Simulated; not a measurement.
## In₂HgTe₄ (I-4, No. 82)

Method: PBEsol (plane waves, PAW).

Numerical settings: plane-wave cutoff 500 eV, 10×10×10 k mesh, Fermi–Dirac smearing 0.05 eV, scalar-relativistic PAW data made under PBE.

Cell (relaxed at this level):

```
HgIn2Te4
1.0
   -3.11884     3.11884     6.19310
    3.11884    -3.11884     6.19310
    3.11884     3.11884    -6.19310
In Hg Te
2 1 4
Cartesian
  3.11884   0.00000   3.09655
  0.00000   0.00000   6.19310
  0.00000   0.00000   0.00000
  1.38393   4.48445   1.73119
  1.36560   1.73491   4.46190
  1.73491  -1.36560   7.92429
  1.75324   1.38393  -1.73119
```

```yaml
band_gap: 0.50 eV (on the SCF k mesh)
```

Measured, for comparison: band gap 0.86 eV (temperature not stated, no zero-point or thermal correction; as tabulated in Kim et al. (2020), doi:10.1038/s41597-020-00723-8).

Spin–orbit coupling is not included; with these elements it can move the gap by several tenths of an eV or more.

The computed numbers hold no vibrational or temperature effects.

It cost around 25 core-minutes (rough) of CPU time.

The program is an electronic-structure code.
